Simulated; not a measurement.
# C6H14O: one molecule under many settings, part 2 of 2

Gaussian basis; the settings change from run to run.

## Step 8: CAM-B3LYP/aug-cc-pVTZ

This run has atoms shaken by 0.08 Å.

in.yaml

```yaml
crystal:
  periodic: [false, false, false]
  atoms:
    - {symbol: C, position_ang: [1.174673, -1.442117, -0.902284]}
    - {symbol: C, position_ang: [1.141669, 0.113934, -0.861459]}
    - {symbol: C, position_ang: [-0.292662, 0.606511, -0.335559]}
    - {symbol: C, position_ang: [-1.549131, 0.306835, -1.212769]}
    - {symbol: O, position_ang: [-0.059032, 1.915192, -0.300264]}
    - {symbol: C, position_ang: [-0.701317, 0.203885, 1.060825]}
    - {symbol: C, position_ang: [0.505624, 0.339566, 2.117566]}
    - {symbol: H, position_ang: [1.024976, -1.951254, 0.182729]}
    - {symbol: H, position_ang: [1.954398, -1.693717, -1.338092]}
    - {symbol: H, position_ang: [0.503847, -2.052254, -1.414711]}
    - {symbol: H, position_ang: [1.763288, 0.343052, -0.234800]}
    - {symbol: H, position_ang: [1.157667, 0.287297, -1.948276]}
    - {symbol: H, position_ang: [-1.338726, 0.575711, -2.156402]}
    - {symbol: H, position_ang: [-1.601377, -0.857599, -1.255033]}
    - {symbol: H, position_ang: [-2.339679, 0.699679, -0.934179]}
    - {symbol: H, position_ang: [-0.973845, 2.319251, 0.015882]}
    - {symbol: H, position_ang: [-1.520930, 0.501164, 1.414738]}
    - {symbol: H, position_ang: [-0.776651, -0.986390, 1.133886]}
    - {symbol: H, position_ang: [0.778056, 1.486416, 2.161234]}
    - {symbol: H, position_ang: [1.398926, -0.302837, 2.102671]}
    - {symbol: H, position_ang: [0.071724, 0.074712, 3.063921]}
basis:
  gaussian: {orbitals: aug-cc-pVTZ}
hamiltonian: {xc: {name: CAM-B3LYP}}
output: {forces: true}
```

Launch:

```sh
$ dft run in.yaml --threads 2 --pin off --events-out ev --progress --plain --max-ram 22528MiB --backend cuda --devices 0, --max-vram 18GiB
```

The program printed, shortened:

```text
Functional definition: CAM-B3LYP
  name "CAM-B3LYP"
  cite "Yanai, Tew & Handy, Chem. Phys. Lett. 393, 51 (2004) doi:10.1016/j.cplett.2004.06.011"
  cite "Iikura, Tsuneda, Yanai & Hirao, J. Chem. Phys. 115, 3540 (2001) doi:10.1063/1.1383587"
  cite "Becke, Phys. Rev. A 38, 3098 (1988) doi:10.1103/PhysRevA.38.3098"
  cite "Lee, Yang & Parr, Phys. Rev. B 37, 785 (1988) doi:10.1103/PhysRevB.37.785"
  cite "Vosko, Wilk & Nusair, Can. J. Phys. 58, 1200 (1980) doi:10.1139/p80-159"
[...]
  # Exact exchange under (alpha + beta erf(omega r))/r, Becke's under what is left of 1/r.
[...]
2297 factors; their error is unknown
988 factors; integrals over basis functions are off by at most 2.8e-5 eV
[...]
mean field -8491.63846256 eV, -312.0619576597 hartree, gradient 5.1e-5 eV, S^2 0.000000; 0 other end points of the search recorded, 0 dependent functions left out
[...]
Atom 11 at     1.157667     0.287297    -1.948276 Å, force     0.729442     1.307956     0.760891 eV/Å
Atom 12 at    -1.338726     0.575711    -2.156402 Å, force     0.628680     1.162867    -3.527861 eV/Å
Atom 13 at    -1.601377    -0.857599    -1.255033 Å, force    -0.493542     2.001675     0.153046 eV/Å
Atom 14 at    -2.339679     0.699679    -0.934179 Å, force    -7.395158     3.620309     3.151867 eV/Å
Atom 15 at    -0.973845     2.319251     0.015882 Å, force     3.067964    -0.502855    -0.984889 eV/Å
Atom 16 at    -1.520930     0.501164     1.414738 Å, force    -6.461462     3.141794     2.513154 eV/Å
Atom 17 at    -0.776651    -0.986390     1.133886 Å, force    -0.445552     2.221694    -0.678400 eV/Å
Atom 18 at     0.778056     1.486416     2.161234 Å, force    -0.066905    -2.366604     0.088918 eV/Å
Atom 19 at     1.398926    -0.302837     2.102671 Å, force    -0.404276     0.319638    -1.019992 eV/Å
Atom 20 at     0.071724     0.074712     3.063921 Å, force    -0.256342     0.195228     0.683287 eV/Å
Dipole moment:    -0.273785    -0.130164     0.033904 e Å
```

Run time: 4.5 s. Hardware: 1 × H100 (card shared with other runs) with 2 threads of AMD EPYC 7R13, shared host; peak host memory 1.4 GiB.

Largest force 14.000 eV/Å, dipole 1.47 D.

## Step 9: SVWN5/def2-SVPD

Options: charge +1, multiplicity 2, atoms shaken by 0.15 Å, relativity set to scalar, high accuracy.

in.yaml

```yaml
crystal:
  periodic: [false, false, false]
  atoms:
    - {symbol: C, position_ang: [1.113481, -1.434379, -0.913779]}
    - {symbol: C, position_ang: [1.105137, 0.028503, -0.974493]}
    - {symbol: C, position_ang: [-0.424059, 0.668756, -0.292179]}
    - {symbol: C, position_ang: [-1.690485, 0.137907, -1.256310]}
    - {symbol: O, position_ang: [-0.116814, 1.789355, -0.309637]}
    - {symbol: C, position_ang: [-0.545133, 0.314828, 1.049413]}
    - {symbol: C, position_ang: [0.581731, 0.122046, 2.008168]}
    - {symbol: H, position_ang: [1.324315, -1.999944, 0.035176]}
    - {symbol: H, position_ang: [2.003402, -1.611067, -1.519885]}
    - {symbol: H, position_ang: [0.316888, -1.833799, -1.567328]}
    - {symbol: H, position_ang: [1.608639, 0.321616, -0.136371]}
    - {symbol: H, position_ang: [1.143846, 0.691300, -2.341524]}
    - {symbol: H, position_ang: [-1.141011, 0.679498, -2.331668]}
    - {symbol: H, position_ang: [-1.636643, -0.894081, -1.700431]}
    - {symbol: H, position_ang: [-2.684149, 0.610717, -0.760590]}
    - {symbol: H, position_ang: [-0.740725, 2.086551, 0.000298]}
    - {symbol: H, position_ang: [-1.594523, 0.694743, 1.303224]}
    - {symbol: H, position_ang: [-0.835720, -0.943110, 1.053132]}
    - {symbol: H, position_ang: [0.988444, 1.356809, 2.060762]}
    - {symbol: H, position_ang: [1.314650, -0.459011, 2.128547]}
    - {symbol: H, position_ang: [0.177484, 0.202588, 3.161137]}
basis:
  gaussian: {orbitals: def2-SVPD}
total_charge: 1
magnetization: {spin_polarized: true, initial_magnetization: 1}
hamiltonian: {xc: {name: SVWN5}, pseudopotentials: {relativity: scalar}}
accuracy: high
output: {forces: true}
```

Launch:

```sh
$ dft run in.yaml --threads 2 --pin off --events-out ev --progress --plain --max-ram 22528MiB --backend cpu
```

The program printed, shortened:

```text
Functional definition: SVWN5
  name "SVWN5"
  cite "Dirac, Proc. Camb. Phil. Soc. 26, 376 (1930) doi:10.1017/S0305004100016108"
  cite "Slater, Phys. Rev. 81, 385 (1951) doi:10.1103/PhysRev.81.385"
  cite "Vosko, Wilk & Nusair, Can. J. Phys. 58, 1200 (1980) doi:10.1139/p80-159"
[...]
5227 factors; integrals over basis functions are off by at most 3.4e-9 eV
[...]
mean field -8400.77895274 eV, -308.7229322608 hartree, gradient 8.1e-8 eV, S^2 0.750656; 5 other end points of the search recorded, 0 dependent functions left out
[...]
reference -8400.77895848 eV, -308.7229324716 hartree; 29, 28 occupied and 226, 227 virtual orbitals, 5227 factors
Total energy: -8400.77895848 eV, -308.7229324716 hartree
Relativity: scalar
Atom 0 at     1.113481    -1.434379    -0.913779 Å, force    -0.385979     0.074568    -0.929137 eV/Å
[...]
Atom 11 at     1.143846     0.691300    -2.341524 Å, force     0.017666    -1.909158     4.305815 eV/Å
Atom 12 at    -1.141011     0.679498    -2.331668 Å, force    -2.389283    -0.688590     2.660542 eV/Å
Atom 13 at    -1.636643    -0.894081    -1.700431 Å, force    -0.528238     0.141038     1.238912 eV/Å
Atom 14 at    -2.684149     0.610717    -0.760590 Å, force     1.809587    -1.138703    -1.447913 eV/Å
Atom 15 at    -0.740725     2.086551     0.000298 Å, force   -19.141144    12.867779    10.099283 eV/Å
Atom 16 at    -1.594523     0.694743     1.303224 Å, force     1.205789     0.404138     0.940005 eV/Å
Atom 17 at    -0.835720    -0.943110     1.053132 Å, force     0.069985     2.430454    -0.480473 eV/Å
Atom 18 at     0.988444     1.356809     2.060762 Å, force    -0.160716    -2.827613    -0.105056 eV/Å
Atom 19 at     1.314650    -0.459011     2.128547 Å, force     6.412774    -5.851519    -0.359606 eV/Å
Atom 20 at     0.177484     0.202588     3.161137 Å, force     0.452882    -0.351374    -2.361205 eV/Å
Dipole moment:    -0.071603    -0.148306     0.049754 e Å
```

It took 40 s on 2 threads of AMD EPYC 7R13, shared host; peak memory 2.5 GiB.

Largest force 25.179 eV/Å, ⟨S²⟩ 0.751.

## Step 10: PBE/def2-SVP

This run has charge +1, multiplicity 2, atoms shaken by 0.08 Å.

in.yaml

```yaml
crystal:
  periodic: [false, false, false]
  atoms:
    - {symbol: C, position_ang: [1.142242, -1.501478, -0.827114]}
    - {symbol: C, position_ang: [0.813154, -0.056274, -0.925751]}
    - {symbol: C, position_ang: [-0.444453, 0.467307, -0.258702]}
    - {symbol: C, position_ang: [-1.522622, 0.274980, -1.158040]}
    - {symbol: O, position_ang: [-0.149904, 1.761976, -0.247085]}
    - {symbol: C, position_ang: [-0.689472, -0.043933, 1.203497]}
    - {symbol: C, position_ang: [0.416754, 0.224947, 1.927029]}
    - {symbol: H, position_ang: [1.087708, -2.068665, 0.136093]}
    - {symbol: H, position_ang: [2.118774, -1.713033, -1.339655]}
    - {symbol: H, position_ang: [0.314332, -2.106360, -1.472426]}
    - {symbol: H, position_ang: [1.829623, 0.389117, -0.211097]}
    - {symbol: H, position_ang: [1.052621, 0.425668, -1.888642]}
    - {symbol: H, position_ang: [-1.230360, 0.572901, -2.148254]}
    - {symbol: H, position_ang: [-1.821825, -0.851523, -1.161912]}
    - {symbol: H, position_ang: [-2.473146, 0.697290, -0.981121]}
    - {symbol: H, position_ang: [-0.982333, 2.306035, -0.140072]}
    - {symbol: H, position_ang: [-1.492461, 0.695405, 1.375706]}
    - {symbol: H, position_ang: [-0.677671, -1.054614, 1.310659]}
    - {symbol: H, position_ang: [0.689460, 1.377009, 2.031845]}
    - {symbol: H, position_ang: [1.408106, -0.329170, 1.902577]}
    - {symbol: H, position_ang: [0.118302, 0.038958, 3.248226]}
basis:
  gaussian: {orbitals: def2-SVP}
total_charge: 1
magnetization: {spin_polarized: true, initial_magnetization: 1}
hamiltonian: {xc: {name: PBE}}
output: {forces: true}
```

Same command.

The program printed, shortened:

```text
Functional definition: PBE
  name "PBE"
  cite "Perdew, Burke & Ernzerhof, Phys. Rev. Lett. 77, 3865 (1996) doi:10.1103/PhysRevLett.77.3865"
  parent pbe
[...]
1903 factors; their error is unknown
[...]
mean field -8467.57988989 eV, -311.1778214217 hartree, gradient 3.1e-5 eV, S^2 0.751508; 4 other end points of the search recorded, 0 dependent functions left out
[...]
reference -8467.57993346 eV, -311.1778230229 hartree; 29, 28 occupied and 139, 140 virtual orbitals, 1903 factors
Total energy: -8467.57993346 eV, -311.1778230229 hartree
Atom 0 at     1.142242    -1.501478    -0.827114 Å, force    -1.653016    -2.365314    -2.269262 eV/Å
Atom 1 at     0.813154    -0.056274    -0.925751 Å, force     4.989852    -0.586597     3.021186 eV/Å
Atom 2 at    -0.444453     0.467307    -0.258702 Å, force     1.503199    -0.128411    -1.292605 eV/Å
[...]
Atom 11 at     1.052621     0.425668    -1.888642 Å, force    -0.473846    -0.188353    -0.255854 eV/Å
Atom 12 at    -1.230360     0.572901    -2.148254 Å, force     0.281732     0.231059    -1.144688 eV/Å
Atom 13 at    -1.821825    -0.851523    -1.161912 Å, force     0.482091     1.276424    -0.360422 eV/Å
Atom 14 at    -2.473146     0.697290    -0.981121 Å, force    -1.685888     1.358844     0.748525 eV/Å
Atom 15 at    -0.982333     2.306035    -0.140072 Å, force     0.593930    -0.162080    -0.207142 eV/Å
Atom 16 at    -1.492461     0.695405     1.375706 Å, force    -0.774810    -0.999671     0.845390 eV/Å
Atom 17 at    -0.677671    -1.054614     1.310659 Å, force    -2.078587    -4.018305    -0.629226 eV/Å
Atom 18 at     0.689460     1.377009     2.031845 Å, force    -0.262937    -1.894423    -0.231798 eV/Å
Atom 19 at     1.408106    -0.329170     1.902577 Å, force    -0.981101    -0.077895    -0.261670 eV/Å
Atom 20 at     0.118302     0.038958     3.248226 Å, force     0.686002     0.180567    -2.936127 eV/Å
Dipole moment:    -0.235462     0.035365     0.308964 e Å
```

Wall time 14 s (2 threads of AMD EPYC 7R13, shared host); peak memory 0.4 GiB.

Largest force 10.642 eV/Å, ⟨S²⟩ 0.752.

## Step 11: All runs side by side

```
                level  charge  multiplicity               geometry  functions  energy (eV)   time
          RPBE/STO-3G       0             1                 shaken         49    -8365.125  2.7 s
   revPBE0/def2-TZVPD       0             1                 shaken        388    -8468.500  3.8 s
        B3LYP5/STO-3G       0             1  relaxed, point charge         49    -8386.643  1.3 s
        B3LYP/cc-pVDZ      -1             2   shaken, point charge        168    -8495.451   12 s
  PBE0-DH/aug-cc-pVTZ       1             2                relaxed        644    -8481.623   13 s
   PBEsol/aug-cc-pVTZ       0             3                relaxed        644    -8448.494   23 s
CAM-B3LYP/aug-cc-pVTZ       0             1                 shaken        644    -8491.639  4.5 s
      SVWN5/def2-SVPD       1             2                 shaken        255    -8400.779   40 s
         PBE/def2-SVP       1             2                 shaken        168    -8467.580   14 s
```

## Step 12: Results

This closing draws on all 2 parts.

```
quantity                  value
    runs                      9
quickest   B3LYP5/STO-3G, 1.3 s
 slowest  SVWN5/def2-SVPD, 40 s
```

The runs differ in state or geometry as well as level, so their energies can't be set against each other. SVWN5/def2-SVPD took 32 times as long as B3LYP5/STO-3G. The jobs differ in tasks and options as well as level.
